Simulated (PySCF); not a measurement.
## Isomerisation enthalpies of C5H8

**What was measured.**

CRC Handbook of Chemistry and Physics lists, for the gas at 298.15 K: enthalpy of formation of `C1=CCCC1` (cyclopentene) 34 kJ/mol; enthalpy of formation of `C=C/C=C/C` 76.1 kJ/mol; enthalpy of formation of `C=C/C=C\C` 81.4 kJ/mol; enthalpy of formation of `C=CCC=C` 105.7 kJ/mol; enthalpy of formation of `C=C1CCC1` 121.6 kJ/mol; enthalpy of formation of `C=C=CCC` 140.7 kJ/mol; enthalpy of formation of `C1CC12CC2` (spiropentane) 185.2 kJ/mol.

The runs below try to reproduce these values; the comparison stands at the end.

Differences of these values give the isomerisation enthalpies. Geometries: PBE0-D3(BJ)/def2-SVP; runs in PySCF, gas phase, with a dispersion term only where the level names one. Total electronic energies (Eh):

| SMILES | PBE0-D3(BJ)/def2-SVP |
| --- | --- |
| C1=CCCC1 | -194.95708 |
| C=C/C=C/C | -194.93189 |
| C=C/C=C\C | -194.93024 |
| C=CCC=C | -194.91826 |
| C=C1CCC1 | -194.92369 |
| C=C=CCC | -194.90826 |
| C1CC12CC2 | -194.90918 |

Zero-point and thermal terms are left out, so the computed numbers are electronic energies.

## Comparison

Relative to `C1=CCCC1`, the lowest by measurement, in kJ/mol (measured: enthalpies at 298.15 K; computed: electronic energies):

| SMILES | measured | PBE0-D3(BJ)/def2-SVP |
| --- | --- | --- |
| C1=CCCC1 | 0.0 | 0.0 |
| C=C/C=C/C | 42.1 | 66.1 |
| C=C/C=C\C | 47.4 | 70.5 |
| C=CCC=C | 71.7 | 101.9 |
| C=C1CCC1 | 87.6 | 87.7 |
| C=C=CCC | 106.7 | 128.2 |
| C1CC12CC2 | 151.2 | 125.7 |

Measured values: 34 kJ/mol (298.15 K; CRC Handbook of Chemistry and Physics) for the first row; the others come from the same table. Mean unsigned miss over the other isomers: PBE0-D3(BJ)/def2-SVP 20.7 kJ/mol. One conformer stands for `C=C/C=C/C`, `C=C/C=C\C`, `C=CCC=C` and `C=C=CCC`, not necessarily the lowest, while the measurement averages over conformers. Where a level misses, the cause wasn't examined.

Cost: 7 timed runs behind this (PBE0-D3(BJ)/def2-SVP geometry optimisation; inputs of 13 atoms) needed 13 to 32 s of wall time each (median 24 s), on one thread of various Arm Neoverse and Intel Xeon processors (where recorded). Some hosts were shared with other jobs.
